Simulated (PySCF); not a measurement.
FLi, triplet, at the geometry of the source list (a higher spin typed on purpose: for a closed-shell molecule this is an excited state); PBE/STO-3G in PySCF.

The PySCF input:
```python
from pyscf import gto, scf, dft

mol = gto.M(
    atom='''
Li   -0.40640000   -0.33510000   -0.54900000
F     0.40640000    0.33510000    0.54900000
''',
    basis='sto-3g',
    spin=2,
    verbose=4,
)

mf = dft.UKS(mol)
mf.xc = 'pbe'
mf.level_shift = 0.3
mf.max_cycle = 100
mf.kernel()
mf.analyze()
```

What the program printed (banner, timings and long lists left out):

```
PySCF version 2.14.0

[INPUT] verbose = 4
[INPUT] num. atoms = 2
[INPUT] num. electrons = 12
[INPUT] charge = 0
[INPUT] spin (= nelec alpha-beta = 2S) = 2
[INPUT] symmetry False subgroup None
[INPUT] Mole.unit = angstrom
[INPUT] Symbol           X                Y                Z      unit          X                Y                Z       unit  Magmom
[INPUT]  1 Li    -0.406400000000  -0.335100000000  -0.549000000000 AA   -0.767984697023  -0.633247224342  -1.037459642386 Bohr   0.0
[INPUT]  2 F      0.406400000000   0.335100000000   0.549000000000 AA    0.767984697023   0.633247224342   1.037459642386 Bohr   0.0

nuclear repulsion = 9.38967138630703
number of shells = 6
number of NR pGTOs = 30
number of NR cGTOs = 10
basis = sto-3g
ecp = {}

******** <class 'pyscf.dft.uks.UKS'> ********
method = UKS
initial guess = minao
damping factor = 0
level_shift factor = 0.3
DIIS = <class 'pyscf.scf.diis.CDIIS'>
diis_start_cycle = 1
diis_space = 8
diis_damp = 0
SCF conv_tol = 1e-09
SCF conv_tol_grad = None
SCF max_cycles = 100
direct_scf = True
direct_scf_tol = 1e-13
number electrons alpha = 7  beta = 5
XC library pyscf.dft.libxc version 7.1.2
    S. Lehtola, C. Steigemann, M. J. T. Oliveira, and M. A. L. Marques,  SoftwareX 7, 1–5 (2018)
XC functionals = pbe
    J. P. Perdew, K. Burke, and M. Ernzerhof,  Phys. Rev. Lett. 77, 3865 (1996)
    J. P. Perdew, K. Burke, and M. Ernzerhof,  Phys. Rev. Lett. 78, 1396 (1997)
    J. P. Perdew, K. Burke, and M. Ernzerhof,  Phys. Rev. Lett. 77, 3865 (1996)
    J. P. Perdew, K. Burke, and M. Ernzerhof,  Phys. Rev. Lett. 78, 1396 (1997)
radial grids:
    Treutler-Ahlrichs [JCP 102, 346 (1995); DOI:10.1063/1.469408] (M4) radial grids

becke partition: Becke, JCP 88, 2547 (1988); DOI:10.1063/1.454033
pruning grids: <function nwchem_prune>
grids dens level: 3
symmetrized grids: False
atomic radii adjust function: <function treutler_atomic_radii_adjust>
small_rho_cutoff = 0
Set gradient conv threshold to 3.16228e-05
tot grids = 27984
init E= -105.556464088286

cycle= 1 E= -105.536076379916  delta_E= 0.0204  |g|= 0.05  |ddm|= 1.31
cycle= 2 E= -105.540039789596  delta_E= -0.00396  |g|= 0.017  |ddm|= 0.118
cycle= 3 E= -105.540629722905  delta_E= -0.00059  |g|= 0.0081  |ddm|= 0.048
cycle= 4 E= -105.540802458793  delta_E= -0.000173  |g|= 0.00419  |ddm|= 0.0292
cycle= 5 E= -105.540853527151  delta_E= -5.11e-05  |g|= 0.00249  |ddm|= 0.0161
cycle= 6 E= -105.540871897457  delta_E= -1.84e-05  |g|= 0.00151  |ddm|= 0.0099
cycle= 7 E= -105.5408786302  delta_E= -6.73e-06  |g|= 0.000932  |ddm|= 0.00601
cycle= 8 E= -105.540881171423  delta_E= -2.54e-06  |g|= 0.00058  |ddm|= 0.0037
cycle= 9 E= -105.540882142964  delta_E= -9.72e-07  |g|= 0.000362  |ddm|= 0.00228
cycle= 10 E= -105.540882516363  delta_E= -3.73e-07  |g|= 0.000226  |ddm|= 0.00141
cycle= 11 E= -105.540882660328  delta_E= -1.44e-07  |g|= 0.00014  |ddm|= 0.000876
cycle= 12 E= -105.540882715974  delta_E= -5.56e-08  |g|= 8.75e-05  |ddm|= 0.000544
cycle= 13 E= -105.540882737643  delta_E= -2.17e-08  |g|= 5.46e-05  |ddm|= 0.000339
cycle= 14 E= -105.54088274623  delta_E= -8.59e-09  |g|= 3.44e-05  |ddm|= 0.000212
cycle= 15 E= -105.540882750037  delta_E= -3.81e-09  |g|= 2.27e-05  |ddm|= 0.000147
cycle= 16 E= -105.540882751656  delta_E= -1.62e-09  |g|= 1.49e-05  |ddm|= 8.81e-05
cycle= 17 E= -105.540882752648  delta_E= -9.92e-10  |g|= 1.14e-05  |ddm|= 7.34e-05

Extra cycle  E= -105.540882755993  delta_E= -3.34e-09  |g|= 9.97e-06  |ddm|= 0.000345
converged SCF energy = -105.540882755993  <S^2> = 2.0001386  2S+1 = 3.0000924
**** SCF Summaries ****
Total Energy =                        -105.540882755992740
Nuclear Repulsion Energy =               9.389671386307034
One-electron Energy =                 -164.966493015085462
Two-electron Energy =                   50.035938872785685
Two-electron Coulomb Energy =           62.188132831497157
DFT Exchange-Correlation Energy =      -12.152193958711472
**** MO energy ****
                             alpha | beta                alpha | beta
MO #1   energy= -24.2634918864703  | -24.2457852275331  occ= 1 | 1
MO #2   energy= -1.74397726098873  | -1.73144567945302  occ= 1 | 1
MO #3   energy= -1.16243625717197  | -1.08935228204221  occ= 1 | 1
MO #4   energy= -0.474518587659589 | -0.348418903024076 occ= 1 | 1
MO #5   energy= -0.380890874548171 | -0.345025954851104 occ= 1 | 1
MO #6   energy= -0.376929114093367 | -0.318431402285421 occ= 1 | 0
MO #7   energy= -0.0516039670956685 | 0.0106637418427213 occ= 1 | 0
MO #8   energy= 0.0252857648515498 | 0.0742186452216515 occ= 0 | 0
MO #9   energy= 0.0338835310988372 | 0.082562458892435  occ= 0 | 0
MO #10  energy= 0.132365077923494  | 0.174941779867064  occ= 0 | 0

To work with the spin densities directly, `use mulliken_meta_spin()` only printing them here.

 ** Mulliken spin pop alpha/beta on meta-lowdin orthogonal AOs **
 ** Mulliken Spin Density (per AO)  **
spin_pop of  0 Li 1s        0.00098
spin_pop of  0 Li 2s        0.89889
spin_pop of  0 Li 2px       0.03024
spin_pop of  0 Li 2py       0.01555
spin_pop of  0 Li 2pz       0.03686
spin_pop of  1 F 1s        0.00000
spin_pop of  1 F 2s        0.02392
spin_pop of  1 F 2px       0.68469
spin_pop of  1 F 2py       0.17710
spin_pop of  1 F 2pz       0.13177
 ** Mulliken Spin Density (per atom)  **
spin density of  0 Li =      0.98252
spin density of  1 F =      1.01748
 ** Mulliken pop alpha/beta on meta-lowdin orthogonal AOs **
 ** Mulliken pop       alpha | beta **
pop of  0 Li 1s        0.99995 | 0.99897
pop of  0 Li 2s        0.94025 | 0.04135
pop of  0 Li 2px       0.03354 | 0.00331
pop of  0 Li 2py       0.03616 | 0.02061
pop of  0 Li 2pz       0.05222 | 0.01535
pop of  1 F 1s        0.99997 | 0.99996
pop of  1 F 2s        0.99637 | 0.97245
pop of  1 F 2px       0.98457 | 0.29988
pop of  1 F 2py       0.97616 | 0.79905
pop of  1 F 2pz       0.98083 | 0.84906
In total             7.00000 | 5.00000
 ** Mulliken atomic charges   ( Nelec_alpha | Nelec_beta ) **
charge of  0Li =     -0.14170  (     2.06211      1.07959 )
charge of  1F =      0.14170  (     4.93789      3.92041 )
Dipole moment(X, Y, Z, Debye):  1.99459,  1.64487,  2.69467
```
